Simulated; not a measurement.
# The cluster Au2S2− (doublet): single points with varied inputs

How do the results and run time of the cluster Au2S2− (doublet) respond when the settings are drawn wide?

The runs use an electronic-structure code, Gaussian basis; the settings change from run to run.

### Step 1. The relaxed structure

An earlier PBE-D4/def2-SVPD relaxation fixed the geometry. Au takes a core potential in def2 sets; no spin-orbit term is included.

4 atoms, charge -1, spin multiplicity 2.

Atoms are counted from 1 here; the program's logs count them from 0.

Bond lengths: Au1–S4 2.292 Å, Au2–S3 2.252 Å, Au2–S4 2.284 Å. Angles: S3–Au2–S4 176.3°, Au1–S4–Au2 103.7°.

As a file:

```xyz
4

Au    2.3986   -0.6711   -1.0801
Au   -0.7910    0.1744    0.3563
S    -2.7077   -0.6299    1.2236
S     1.1001    1.1266   -0.4997
```

### Step 2. PBE/def2-TZVPD

This run has restricted open-shell orbitals, coordinates scaled by 1.05, D4 dispersion.

Input file in.yaml:

```yaml
crystal:
  periodic: [false, false, false]
  atoms:
    - {symbol: Au, position_ang: [2.518542, -0.704640, -1.134145]}
    - {symbol: Au, position_ang: [-0.830507, 0.183159, 0.374119]}
    - {symbol: S, position_ang: [-2.843099, -0.661438, 1.284770]}
    - {symbol: S, position_ang: [1.155075, 1.182908, -0.524733]}
basis:
  gaussian: {orbitals: def2-TZVPD}
total_charge: -1
magnetization: {spin_polarized: false, initial_magnetization: 1}
hamiltonian: {xc: {name: PBE}, dispersion: d4}
scf: {omitted_lower_state_checks: [starts]}
output: {forces: true}
```

On the command line:

```sh
> dft run in.yaml --threads 4 --pin off --events-out ev --progress --plain --max-ram 3916MiB
```

Output:

```text
Functional definition: PBE
  name "PBE"
  cite "Perdew, Burke & Ernzerhof, Phys. Rev. Lett. 77, 3865 (1996) doi:10.1103/PhysRevLett.77.3865"
  parent pbe
  parameter kappa = 0.804
  parameter beta = 0.06672455060314922
  exchange = pbe_x(kappa = kappa, mu = beta*pi^2/3)
  correlation = pbe_c(beta = beta)
these checks for a lower state are left out or cut short: starts
1322 factors; their error is unknown
mean field evaluation 1: about -29045.4425 eV, gradient 5.8e1 eV
mean field evaluation 2: about -28907.4390 eV, gradient 1.7e2 eV
mean field evaluation 4: about -29046.4383 eV, gradient 4.9e1 eV
mean field evaluation 8: about -29053.8498 eV, gradient 2.1e1 eV
mean field evaluation 16: about -29055.7982 eV, gradient 4.3e-2 eV
mean field -29055.78790563 eV, -1067.7805108115 hartree, gradient 1.3e-5 eV, S^2 0.750000; 0 other end points of the search recorded, 0 dependent functions left out
the calculation of the forces begins
reference -29055.78795523 eV, -1067.7805126342 hartree; 36, 35 occupied and 142, 143 virtual orbitals, 1322 factors
Total energy: -29055.97666064 eV, -1067.7874474301 hartree
Atom 0 at     2.518542    -0.704640    -1.134145 Å, force    -0.770977     1.011247     0.344762 eV/Å
Atom 1 at    -0.830507     0.183159     0.374119 Å, force    -0.136455    -0.009473     0.061705 eV/Å
Atom 2 at    -2.843099    -0.661438     1.284770 Å, force     1.374629     0.585574    -0.622042 eV/Å
Atom 3 at     1.155075     1.182908    -0.524733 Å, force    -0.467198    -1.587348     0.215575 eV/Å
Dipole moment:     1.209175    -0.238766    -0.544834 e Å
Checks for a lower state left out: starts
```

Run time: 6 s. Hardware: 4 threads of Arm Neoverse V1, shared host.

Largest force 1.669 eV/Å.

### Step 3. PBE0/def2-TZVPD

Set apart from the defaults: charge 0, multiplicity 1, atoms shaken by 0.03 Å, the search for lower states set to off.

Input file in.yaml:

```yaml
crystal:
  periodic: [false, false, false]
  atoms:
    - {symbol: Au, position_ang: [2.406019, -0.662782, -1.082277]}
    - {symbol: Au, position_ang: [-0.750420, 0.188098, 0.354019]}
    - {symbol: S, position_ang: [-2.690457, -0.593305, 1.270590]}
    - {symbol: S, position_ang: [1.168471, 1.073798, -0.483592]}
basis:
  gaussian: {orbitals: def2-TZVPD}
hamiltonian: {xc: {name: PBE0}}
scf: {lower_state_search: off}
output: {forces: true}
```

The command is unchanged.

Output (excerpt; [...] marks lines left out):

```text
Functional definition: PBE0
  name "PBE0"
  cite "Adamo & Barone, J. Chem. Phys. 110, 6158 (1999) doi:10.1063/1.478522"
  cite "Perdew, Burke & Ernzerhof, Phys. Rev. Lett. 77, 3865 (1996) doi:10.1103/PhysRevLett.77.3865"
  parent pbe
[...]
1452 factors; their error is unknown
[...]
mean field -29050.79156068 eV, -1067.5968985211 hartree, gradient 5.8e-6 eV, S^2 0.000000; 0 other end points of the search recorded, 0 dependent functions left out
[...]
reference -29050.79160923 eV, -1067.5969003056 hartree; 35, 35 occupied and 143, 143 virtual orbitals, 1452 factors
Total energy: -29050.79160923 eV, -1067.5969003056 hartree
Atom 0 at     2.406019    -0.662782    -1.082277 Å, force    -0.037635    -0.103796     0.013908 eV/Å
Atom 1 at    -0.750420     0.188098     0.354019 Å, force    -0.702570    -0.316744     0.383641 eV/Å
Atom 2 at    -2.690457    -0.593305     1.270590 Å, force     1.663119     0.664514    -0.795666 eV/Å
Atom 3 at     1.168471     1.073798    -0.483592 Å, force    -0.922914    -0.243974     0.398116 eV/Å
Dipole moment:     0.750167    -0.319456    -0.354953 e Å
Checks for a lower state left out: stability, starts, cluster_reference, orbital_swaps, neighbouring_geometries, increment
```

It took 3 s on 4 threads of Arm Neoverse V1, shared host; peak memory 0.55 GiB.

Largest force 1.960 eV/Å, dipole 4.27 D.

### Step 4. RPA/def2-TZVPP

Input file in.yaml:

```yaml
crystal:
  periodic: [false, false, false]
  atoms:
    - {symbol: Au, position_ang: [2.398611, -0.671085, -1.080138]}
    - {symbol: Au, position_ang: [-0.790959, 0.174437, 0.356304]}
    - {symbol: S, position_ang: [-2.707713, -0.629941, 1.223590]}
    - {symbol: S, position_ang: [1.100071, 1.126579, -0.499746]}
basis:
  gaussian: {orbitals: def2-TZVPP}
total_charge: -1
magnetization: {spin_polarized: true, initial_magnetization: 1}
hamiltonian: {xc: {name: HF}}
correlation: {method: rpa}
```

Launched as before.

Output (excerpt; [...] marks lines left out):

```text
Functional definition: HF
  name "HF"
  cite "Fock, Z. Phys. 61, 126 (1930) doi:10.1007/BF01340294"
  parent pbe
[...]
1288 factors; integrals over basis functions are off by at most 5.9e-4 eV
[...]
mean field -28974.18272663 eV, -1064.7815757971 hartree, gradient 1.3e-7 eV, S^2 0.764152; 14 other end points of the search recorded, 0 dependent functions left out
10 core orbitals not correlated: weight in the atoms' cores, before any rotation towards them, 1.000 or more for the frozen orbitals, at most 0.000 for the correlated occupied ones
reference -28974.18272663 eV, -1064.7815757971 hartree; 26, 25 occupied and 160, 161 virtual orbitals, 1288 factors
Total energy: -29018.91648132 eV, -1066.4255109606 hartree
```

Run time: 54 s. Hardware: 4 threads of Arm Neoverse V1, shared host; peak memory 0.62 GiB.

⟨S²⟩ 0.764.

### Step 5. B3LYP5/def2-mTZVP

Options: the search for lower states set to off.

Changes to in.yaml since step 4:

```diff
@@ -8,6 +8,7 @@
 basis:
-  gaussian: {orbitals: def2-TZVPP}
+  gaussian: {orbitals: def2-mTZVP}
 total_charge: -1
 magnetization: {spin_polarized: true, initial_magnetization: 1}
-hamiltonian: {xc: {name: HF}}
-correlation: {method: rpa}
+hamiltonian: {xc: {name: B3LYP5}}
+scf: {lower_state_search: off}
+output: {forces: true}
```

The command is unchanged.

Output (excerpt; [...] marks lines left out):

```text
Functional definition: B3LYP5
  name "B3LYP5"
  cite "Stephens, Devlin, Chabalowski & Frisch, J. Phys. Chem. 98, 11623 (1994) doi:10.1021/j100096a001"
  cite "Becke, Phys. Rev. A 38, 3098 (1988) doi:10.1103/PhysRevA.38.3098"
  cite "Lee, Yang & Parr, Phys. Rev. B 37, 785 (1988) doi:10.1103/PhysRevB.37.785"
  cite "Vosko, Wilk & Nusair, Can. J. Phys. 58, 1200 (1980) doi:10.1139/p80-159"
[...]
1242 factors; integrals over basis functions are off by at most 3.4e-4 eV
[...]
mean field -29058.17827917 eV, -1067.8683554187 hartree, gradient 8.5e-6 eV, S^2 0.757279; 0 other end points of the search recorded, 0 dependent functions left out
[...]
reference -29058.17850639 eV, -1067.8683637691 hartree; 36, 35 occupied and 80, 81 virtual orbitals, 1242 factors
Total energy: -29058.17850639 eV, -1067.8683637691 hartree
Atom 0 at     2.398611    -0.671085    -1.080138 Å, force     0.081678    -0.101293    -0.036542 eV/Å
Atom 1 at    -0.790959     0.174437     0.356304 Å, force    -0.062476    -0.072696     0.028459 eV/Å
Atom 2 at    -2.707713    -0.629941     1.223590 Å, force    -0.353888    -0.138751     0.160063 eV/Å
Atom 3 at     1.100071     1.126579    -0.499746 Å, force     0.334686     0.312740    -0.151980 eV/Å
Dipole moment:     1.173266    -0.315972    -0.528396 e Å
Checks for a lower state left out: stability, starts, cluster_reference, orbital_swaps, neighbouring_geometries, increment
```

Wall time 2.9 s (4 threads of Arm Neoverse V1, shared host).

Largest force 0.483 eV/Å, ⟨S²⟩ 0.757.

### Step 6. All runs side by side

```csv
level,charge,multiplicity,geometry,functions,energy (eV),time
PBE/def2-TZVPD,-1,2,scaled,178,-29055.977,6 s
PBE0/def2-TZVPD,0,1,shaken,178,-29050.792,3 s
RPA/def2-TZVPP,-1,2,relaxed,196,-29018.916,54 s
B3LYP5/def2-mTZVP,-1,2,relaxed,116,-29058.179,2.9 s
```

### Step 7. Outcome

| quantity | value |
| --- | --- |
| runs | 4 |
| quickest | B3LYP5/def2-mTZVP, 2.9 s |
| slowest | RPA/def2-TZVPP, 54 s |
| spread of total energies, same state and geometry | 39.3 eV |

In words: RPA/def2-TZVPP took 19 times as long as B3LYP5/def2-mTZVP. The jobs differ in tasks and options as well as level. Total energies at one charge and spin differ by 39 eV between levels, so only differences within one level mean anything. At the PBE-D4/def2-SVPD geometry and in the same state, runs without warnings or point charges leave forces up to 0.48 eV/Å (B3LYP5/def2-mTZVP), against 1.7 eV/Å where the atoms were moved.
